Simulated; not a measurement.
# SiH3 (doublet): correlated methods under varied settings at scale of all distances = 1.000

Aim: run SiH3 (doublet) at one geometry under a spread of methods and options, and see what each costs and gives.

Method: the settings change from run to run; program: unnamed code, Gaussian basis.

7 further runs of the same task are left out: 1 for a mislabelled method, 4 that didn't finish, 2 set aside as unsound or not needed.

## Step 1: The geometry

The geometry derives from a PBE0/def2-TZVP stationary point (not a proven minimum). All distances are scaled together.

4 atoms, charge 0, spin multiplicity 2.

Atoms are counted from 1 here; the program's logs count them from 0.

Bond lengths: Si1–H2 1.486 Å, Si1–H3 1.486 Å, Si1–H4 1.486 Å. Angles: H2–Si1–H3 111.3°, H2–Si1–H4 111.3°, H3–Si1–H4 111.3°.

## Step 2: CASCI(1,5)/6-31G

in.yaml

```yaml
crystal:
  periodic: [false, false, false]
  atoms:
    - {symbol: Si, position_ang: [0.000090, -0.000062, -0.043737]}
    - {symbol: H, position_ang: [1.415348, 0.014593, 0.409118]}
    - {symbol: H, position_ang: [-0.721058, 1.220018, 0.403029]}
    - {symbol: H, position_ang: [-0.696788, -1.232882, 0.406559]}
basis:
  gaussian: {orbitals: 6-31G}
magnetization: {spin_polarized: false, initial_magnetization: 1}
correlation: {active_space: {window: {electrons: 1, orbitals: 5}, fixed_orbitals: true}}
output: {forces: true}
```

On the command line:

```bash
$ dft run in.yaml --threads 1 --pin off --events-out ev --progress --plain --max-ram 2393MiB
```

What it wrote:

```text
Functional definition: HF
  name "HF"
  cite "Fock, Z. Phys. 61, 126 (1930) doi:10.1007/BF01340294"
  parent pbe
  exchange = exact_x
  correlation = 0
236 factors; integrals over basis functions are off by at most 1.8e-4 eV
mean field evaluation 1: about -7906.3472 eV, gradient 6.8e0 eV
mean field evaluation 2: about -7906.3485 eV, gradient 6.8e0 eV
mean field evaluation 4: about -7906.7019 eV, gradient 2.1e-1 eV
mean field evaluation 8: about -7906.7025 eV, gradient 8.6e-5 eV
mean field -7906.70254960 eV, -290.5659593423 hartree, gradient 9.8e-7 eV, S^2 0.750000; 0 other end points of the search recorded, 0 dependent functions left out
reference -7906.70254960 eV, -290.5659593423 hartree; 9, 8 occupied and 10, 11 virtual orbitals, 236 factors
state -7906.70254960 eV, -290.5659593423 hartree
the calculation of the forces begins
Total energy: -7906.70254960 eV, -290.5659593423 hartree
Atom 0 at     0.000090    -0.000062    -0.043737 Å, force     0.000204    -0.000152    -0.107028 eV/Å
Atom 1 at     1.415348     0.014593     0.409118 Å, force     0.125421     0.001293     0.035935 eV/Å
Atom 2 at    -0.721058     1.220018     0.403029 Å, force    -0.063888     0.108099     0.035390 eV/Å
Atom 3 at    -0.696788    -1.232882     0.406559 Å, force    -0.061738    -0.109239     0.035703 eV/Å
Dipole moment:     0.000095    -0.000066    -0.046386 e Å
```

It took 0.12 s on 1 thread of Arm Neoverse V2, shared host.

From the report: 4 determinants; active occupations 1.00, 0.00, 0.00, 0.00, 0.00. With so small a space the active step adds no correlation: the energy is the mean field's.

## Step 3: NEVPT2(3,2)/6-31G

Edit in.yaml of step 2 so:

```diff
@@ -10,3 +10,2 @@
 magnetization: {spin_polarized: false, initial_magnetization: 1}
-correlation: {active_space: {window: {electrons: 1, orbitals: 5}, fixed_orbitals: true}}
-output: {forces: true}
+correlation: {method: sc_nevpt2, electrons: valence, active_space: {window: {electrons: 3, orbitals: 2}, states: [{multiplicity: 2, weights: [1, 1]}]}}
```

Same command.

What it wrote, cut to the lines that bear on the results:

```text
Functional definition: HF
  name "HF"
  cite "Fock, Z. Phys. 61, 126 (1930) doi:10.1007/BF01340294"
  parent pbe
[...]
402 factors; integrals over basis functions are off by at most 3.1e-8 eV
[...]
mean field -7906.70263436 eV, -290.5659624571 hartree, gradient 1.3e-6 eV, S^2 0.750000; 0 other end points of the search recorded, 0 dependent functions left out
reference -7906.70263436 eV, -290.5659624571 hartree; 9, 8 occupied and 10, 11 virtual orbitals, 402 factors
state -7906.57227289 eV, -290.5611717617 hartree
state -7900.39091808 eV, -290.3340111623 hartree
state -7906.57227289 eV, -290.5611717617 hartree; corrected -7907.99126876 eV, -290.6133188979 hartree
state -7900.39091808 eV, -290.3340111623 hartree; corrected -7902.08453322 eV, -290.3962503705 hartree
[...]
Total energy: -7905.03790099 eV, -290.5047846342 hartree
```

It took 0.3 s on 1 thread of Arm Neoverse V2, shared host.

From the report: 2 determinants; active occupations (of the averaged states) 1.50, 1.50.

## Step 4: MRCISD+Q(relaxed)(7,5)/6-31G

Edit in.yaml of step 3 so:

```diff
@@ -10,2 +10,2 @@
 magnetization: {spin_polarized: false, initial_magnetization: 1}
-correlation: {method: sc_nevpt2, electrons: valence, active_space: {window: {electrons: 3, orbitals: 2}, states: [{multiplicity: 2, weights: [1, 1]}]}}
+correlation: {method: fic_mrcisd_q_relaxed, electrons: outside_noble_gas, active_space: {window: {electrons: 7, orbitals: 5}}}
```

Same command.

What it wrote, cut to the lines that bear on the results:

```text
Functional definition: HF
  name "HF"
  cite "Fock, Z. Phys. 61, 126 (1930) doi:10.1007/BF01340294"
  parent pbe
[...]
236 factors; integrals over basis functions are off by at most 1.8e-4 eV
[...]
mean field -7906.70254960 eV, -290.5659593423 hartree, gradient 9.8e-7 eV, S^2 0.750000; 0 other end points of the search recorded, 0 dependent functions left out
reference -7906.70254960 eV, -290.5659593423 hartree; 9, 8 occupied and 10, 11 virtual orbitals, 236 factors
state -7907.14006876 eV, -290.5820378748 hartree
contracted CI cycle   1: correlation 0.00000000 eV, 0.0000000000 hartree, residual 7.81e0 eV
contracted CI cycle   2: correlation -1.35306194 eV, -0.0497241093 hartree, residual 1.69e0 eV
contracted CI cycle   3: correlation -1.41737583 eV, -0.0520876009 hartree, residual 6.68e-1 eV
contracted CI cycle   4: correlation -1.42584709 eV, -0.0523989142 hartree, residual 2.25e-1 eV
contracted CI cycle   5: correlation -1.42684815 eV, -0.0524357025 hartree, residual 5.05e-2 eV
contracted CI cycle   6: correlation -1.42690831 eV, -0.0524379132 hartree, residual 1.81e-2 eV
contracted CI cycle   7: correlation -1.42691649 eV, -0.0524382140 hartree, residual 6.41e-3 eV
contracted CI cycle   8: correlation -1.42691755 eV, -0.0524382527 hartree, residual 2.41e-3 eV
contracted CI cycle   9: correlation -1.42691767 eV, -0.0524382573 hartree, residual 8.89e-4 eV
state -7907.14006876 eV, -290.5820378748 hartree; corrected -7908.62476708 eV, -290.6365995318 hartree
Total energy: -7908.62476708 eV, -290.6365995318 hartree
```

Run time: 0.36 s. Hardware: 1 thread of Arm Neoverse V2, shared host.

From the report: 50 determinants; active occupations 2.00, 2.00, 1.98, 1.00, 0.02.

## Step 5: BCCD(T) on UHF/def2-mTZVP

in.yaml

```yaml
crystal:
  periodic: [false, false, false]
  atoms:
    - {symbol: Si, position_ang: [0.000090, -0.000062, -0.043737]}
    - {symbol: H, position_ang: [1.415348, 0.014593, 0.409118]}
    - {symbol: H, position_ang: [-0.721058, 1.220018, 0.403029]}
    - {symbol: H, position_ang: [-0.696788, -1.232882, 0.406559]}
basis:
  gaussian: {orbitals: def2-mTZVP}
magnetization: {spin_polarized: true, initial_magnetization: 1}
correlation: {method: bccd_t, electrons: outside_noble_gas, diis_vectors: 4}
accuracy: high
scf: {lower_state_search: off}
```

The command is unchanged.

What it wrote, cut to the lines that bear on the results:

```text
Functional definition: HF
  name "HF"
  cite "Fock, Z. Phys. 61, 126 (1930) doi:10.1007/BF01340294"
  parent pbe
[...]
562 factors; integrals over basis functions are off by at most 3.7e-9 eV
[...]
mean field -7908.24554773 eV, -290.6226634778 hartree, gradient 9.6e-9 eV, S^2 0.754070; 0 other end points of the search recorded, 0 dependent functions left out
5 core orbitals not correlated: weight in the atoms' cores, before any rotation towards them, 1.000 or more for the frozen orbitals, at most 0.000 for the correlated occupied ones
reference -7908.24554773 eV, -290.6226634778 hartree; 4, 3 occupied and 22, 23 virtual orbitals, 562 factors
second order -1.88259753 eV of doubles, -0.00000000 eV of singles
cycle   1  -2.28555319 eV  change   -4.0e-1 eV  update   5.2e-2
[...]
cycle  21  -2.47120334 eV  change  -2.3e-10 eV  update  6.8e-10
perturbative correction -0.05554017 eV, -0.0020410637 hartree
Total energy: -7910.77229124 eV, -290.7155195890 hartree
Checks for a lower state left out: stability, starts, cluster_reference, orbital_swaps, neighbouring_geometries, increment
```

Wall time 0.81 s (1 thread of Arm Neoverse V2, shared host).

From the report: ⟨S²⟩ of the determinant 0.754 (pure doublet: 0.75); correlation -2.5267 eV; largest double amplitude 0.03.

## Step 6: CCSDT on ROHF/6-31G

in.yaml

```yaml
crystal:
  periodic: [false, false, false]
  atoms:
    - {symbol: Si, position_ang: [0.000090, -0.000062, -0.043737]}
    - {symbol: H, position_ang: [1.415348, 0.014593, 0.409118]}
    - {symbol: H, position_ang: [-0.721058, 1.220018, 0.403029]}
    - {symbol: H, position_ang: [-0.696788, -1.232882, 0.406559]}
basis:
  gaussian: {orbitals: 6-31G}
magnetization: {spin_polarized: false, initial_magnetization: 1}
hamiltonian: {pseudopotentials: {relativity: scalar}}
correlation: {method: ccsdt, electrons: outside_noble_gas}
scf: {lower_state_search: light}
```

Launched as before.

What it wrote, cut to the lines that bear on the results:

```text
Functional definition: HF
  name "HF"
  cite "Fock, Z. Phys. 61, 126 (1930) doi:10.1007/BF01340294"
  parent pbe
[...]
402 factors; integrals over basis functions are off by at most 3.1e-8 eV
[...]
mean field -7921.52706719 eV, -291.1107503155 hartree, gradient 1.3e-6 eV, S^2 0.750000; 0 other end points of the search recorded, 0 dependent functions left out
[...]
5 core orbitals not correlated: weight in the atoms' cores, before any rotation towards them, 1.000 or more for the frozen orbitals, at most 0.000 for the correlated occupied ones
reference -7921.52706719 eV, -291.1107503155 hartree; 4, 3 occupied and 10, 11 virtual orbitals, 402 factors
second order -1.32833470 eV of doubles, -0.01192239 eV of singles
cycle   1  -1.69958402 eV  change   -3.6e-1 eV  update   5.1e-2
[...]
cycle  11  -1.91403387 eV  change   -3.6e-7 eV  update   6.5e-7
Total energy: -7923.44110106 eV, -291.1810897629 hartree
Relativity: scalar
```

Wall time 0.66 s (1 thread of Arm Neoverse V2, shared host).

From the report: correlation -1.9140 eV; T1 0.013; largest double amplitude 0.04.

## Step 7: NEVPT2(1,5)/6-31G

Edit in.yaml of step 6 so:

```diff
@@ -10,4 +10,2 @@
 magnetization: {spin_polarized: false, initial_magnetization: 1}
-hamiltonian: {pseudopotentials: {relativity: scalar}}
-correlation: {method: ccsdt, electrons: outside_noble_gas}
-scf: {lower_state_search: light}
+correlation: {method: sc_nevpt2, electrons: outside_noble_gas, active_space: {window: {electrons: 1, orbitals: 5}}}
```

Launched as before.

What it wrote:

```text
Functional definition: HF
  name "HF"
  cite "Fock, Z. Phys. 61, 126 (1930) doi:10.1007/BF01340294"
  parent pbe
  exchange = exact_x
  correlation = 0
236 factors; integrals over basis functions are off by at most 1.8e-4 eV
mean field evaluation 1: about -7906.3472 eV, gradient 6.8e0 eV
mean field evaluation 2: about -7906.3485 eV, gradient 6.8e0 eV
mean field evaluation 4: about -7906.7019 eV, gradient 2.1e-1 eV
mean field evaluation 8: about -7906.7025 eV, gradient 8.6e-5 eV
mean field -7906.70254960 eV, -290.5659593423 hartree, gradient 9.8e-7 eV, S^2 0.750000; 0 other end points of the search recorded, 0 dependent functions left out
reference -7906.70254960 eV, -290.5659593423 hartree; 9, 8 occupied and 10, 11 virtual orbitals, 236 factors
state -7906.70254960 eV, -290.5659593423 hartree
state -7906.70254960 eV, -290.5659593423 hartree; corrected -7908.01711800 eV, -290.6142688399 hartree
WARN: 4 active orbitals are nearly empty or full. The corrections depend on them more than the energy does, and are more stable in an active space without them
Total energy: -7908.01711800 eV, -290.6142688399 hartree
```

Wall time 0.21 s (1 thread of Arm Neoverse V2, shared host).

From the report: 4 determinants; active occupations 1.00, 0.00, 0.00, 0.00, 0.00. The report marks this result as in doubt.

## Step 8: CASSCF(1,9)/6-31G

Edit in.yaml of step 7 so:

```diff
@@ -10,2 +10,3 @@
 magnetization: {spin_polarized: false, initial_magnetization: 1}
-correlation: {method: sc_nevpt2, electrons: outside_noble_gas, active_space: {window: {electrons: 1, orbitals: 5}}}
+correlation: {active_space: {window: {electrons: 1, orbitals: 9}, states: [{multiplicity: 2, weights: [0.5, 1, 1, 1]}]}}
+output: {forces: true}
```

Same command.

What it wrote, cut to the lines that bear on the results:

```text
Functional definition: HF
  name "HF"
  cite "Fock, Z. Phys. 61, 126 (1930) doi:10.1007/BF01340294"
  parent pbe
[...]
402 factors; integrals over basis functions are off by at most 3.1e-8 eV
[...]
mean field -7906.70263436 eV, -290.5659624571 hartree, gradient 1.3e-6 eV, S^2 0.750000; 0 other end points of the search recorded, 0 dependent functions left out
reference -7906.70263436 eV, -290.5659624571 hartree; 9, 8 occupied and 10, 11 virtual orbitals, 402 factors
state -7906.51774641 eV, -290.5591679502 hartree
state -7899.92103202 eV, -290.3167431678 hartree
state -7899.92102951 eV, -290.3167430757 hartree
state -7898.69630946 eV, -290.2717354440 hartree
[...]
Total energy: -7900.51349834 eV, -290.3385159036 hartree
Atom 0 at     0.000090    -0.000062    -0.043737 Å, force    -0.004135     0.002853     2.010592 eV/Å
Atom 1 at     1.415348     0.014593     0.409118 Å, force     1.769700     0.016551    -0.666595 eV/Å
Atom 2 at    -0.721058     1.220018     0.403029 Å, force    -0.897935     1.521704    -0.674202 eV/Å
Atom 3 at    -0.696788    -1.232882     0.406559 Å, force    -0.867630    -1.541107    -0.669794 eV/Å
Dipole moment:     0.000393    -0.000272    -0.191499 e Å
```

It took 0.39 s on 1 thread of Arm Neoverse V2, shared host.

From the report: 9 determinants; active occupations (of the averaged states) 0.29, 0.29, 0.29, 0.14, 0.00, 0.00, 0.00, 0.00, 0.00.

## Step 9: CCSD(T) on UHF/6-31G

Edit in.yaml of step 8 so:

```diff
@@ -9,4 +9,4 @@
   gaussian: {orbitals: 6-31G}
-magnetization: {spin_polarized: false, initial_magnetization: 1}
-correlation: {active_space: {window: {electrons: 1, orbitals: 9}, states: [{multiplicity: 2, weights: [0.5, 1, 1, 1]}]}}
+magnetization: {spin_polarized: true, initial_magnetization: 1}
+correlation: {method: ccsd_t, electrons: all}
 output: {forces: true}
```

Same command.

What it wrote, cut to the lines that bear on the results:

```text
Functional definition: HF
  name "HF"
  cite "Fock, Z. Phys. 61, 126 (1930) doi:10.1007/BF01340294"
  parent pbe
[...]
236 factors; integrals over basis functions are off by at most 1.8e-4 eV
[...]
mean field -7906.72708848 eV, -290.5668611296 hartree, gradient 1.9e-6 eV, S^2 0.755173; 0 other end points of the search recorded, 0 dependent functions left out
reference -7906.72708848 eV, -290.5668611296 hartree; 9, 8 occupied and 10, 11 virtual orbitals, 236 factors
second order -1.41854027 eV of doubles, -0.00000000 eV of singles
cycle   1  -1.76573223 eV  change   -3.5e-1 eV  update   4.9e-2
[...]
cycle  10  -1.94857299 eV  change   -8.6e-7 eV  update   9.1e-7
perturbative correction -0.02268541 eV, -0.0008336735 hartree
[...]
Total energy: -7908.69834688 eV, -290.6393035397 hartree
Atom 0 at     0.000090    -0.000062    -0.043737 Å, force     0.000705    -0.000498    -0.351021 eV/Å
Atom 1 at     1.415348     0.014593     0.409118 Å, force     0.533565     0.005449     0.118097 eV/Å
Atom 2 at    -0.721058     1.220018     0.403029 Å, force    -0.271709     0.459802     0.115797 eV/Å
Atom 3 at    -0.696788    -1.232882     0.406559 Å, force    -0.262561    -0.464753     0.117128 eV/Å
Dipole moment:     0.000057    -0.000039    -0.027627 e Å
```

Wall time 0.57 s (1 thread of Arm Neoverse V2, shared host).

From the report: ⟨S²⟩ of the determinant 0.755 (pure doublet: 0.75); correlation -1.9713 eV; T1 0.005; largest double amplitude 0.04.

## Step 10: BCCD on ROHF/cc-pVDZ

Edit in.yaml of step 9 so:

```diff
@@ -8,5 +8,6 @@
 basis:
-  gaussian: {orbitals: 6-31G}
-magnetization: {spin_polarized: true, initial_magnetization: 1}
-correlation: {method: ccsd_t, electrons: all}
+  gaussian: {orbitals: cc-pVDZ}
+magnetization: {spin_polarized: false, initial_magnetization: 1}
+correlation: {method: bccd, electrons: all}
+accuracy: high
 output: {forces: true}
```

Launched as before.

What it wrote, cut to the lines that bear on the results:

```text
Functional definition: HF
  name "HF"
  cite "Fock, Z. Phys. 61, 126 (1930) doi:10.1007/BF01340294"
  parent pbe
[...]
698 factors; integrals over basis functions are off by at most 3.1e-9 eV
[...]
mean field -7908.27110775 eV, -290.6236027911 hartree, gradient 1.6e-8 eV, S^2 0.750000; 0 other end points of the search recorded, 0 dependent functions left out
reference -7908.27110775 eV, -290.6236027911 hartree; 9, 8 occupied and 24, 25 virtual orbitals, 698 factors
second order -2.75783820 eV of doubles, -0.02581651 eV of singles
cycle   1  -3.31499087 eV  change   -5.3e-1 eV  update   5.3e-2
[...]
cycle  19  -3.50327405 eV  change   3.1e-10 eV  update   1.5e-9
[...]
Total energy: -7911.77438180 eV, -290.7523457379 hartree
Atom 0 at     0.000090    -0.000062    -0.043737 Å, force     0.000159    -0.000120    -0.084612 eV/Å
Atom 1 at     1.415348     0.014593     0.409118 Å, force     0.086775     0.000899     0.028384 eV/Å
Atom 2 at    -0.721058     1.220018     0.403029 Å, force    -0.044211     0.074798     0.028006 eV/Å
Atom 3 at    -0.696788    -1.232882     0.406559 Å, force    -0.042723    -0.075577     0.028222 eV/Å
Dipole moment:     0.000051    -0.000035    -0.024599 e Å
```

Wall time 6.5 s (1 thread of Arm Neoverse V2, shared host).

From the report: correlation -3.5033 eV; largest double amplitude 0.03.

## Step 11: All runs side by side

Where basis and cores are those of an earlier FCI/6-31G run (-7908.6161 eV), and the state is the same kind, the miss against it is given. † marks a result that the program doubts.

| level | correlated | functions | energy (eV) | from FCI (meV) | time |
| --- | --- | --- | --- | --- | --- |
| CASCI(1,5)/6-31G |  | 19 | -7906.7025 | 1913.6 | 0.12 s |
| NEVPT2(3,2)/6-31G (mean of several states) | valence | 19 | -7905.0379 |  | 0.3 s |
| MRCISD+Q(relaxed)(7,5)/6-31G | outside noble gas | 19 | -7908.6248 | -8.6 | 0.36 s |
| BCCD(T) on UHF/def2-mTZVP | outside noble gas | 31 | -7910.7723 |  | 0.81 s |
| CCSDT on ROHF/6-31G (relativity set) | outside noble gas | 19 | -7923.4411 |  | 0.66 s |
| NEVPT2(1,5)/6-31G † | outside noble gas | 19 | -7908.0171 | 599.0 | 0.21 s |
| CASSCF(1,9)/6-31G (mean of several states) |  | 19 | -7900.5135 |  | 0.39 s |
| CCSD(T) on UHF/6-31G | all | 19 | -7908.6983 |  | 0.57 s |
| BCCD on ROHF/cc-pVDZ | all | 33 | -7911.7744 |  | 6.5 s |

## Step 12: Summary of results

| quantity | value |
| --- | --- |
| runs | 9 |
| quickest | CASCI(1,5)/6-31G, 0.12 s |
| slowest | BCCD on ROHF/cc-pVDZ, 6.5 s |

Total energies in different bases, with other cores or another treatment of relativity can't be set against each other. BCCD on ROHF/cc-pVDZ took 54 times as long as CASCI(1,5)/6-31G; the jobs differ in more than the method. Among the correlated runs with a miss given, it spans -9 to +599 meV. Hartree-Fock, CASSCF and CASCI lack dynamic correlation by design.
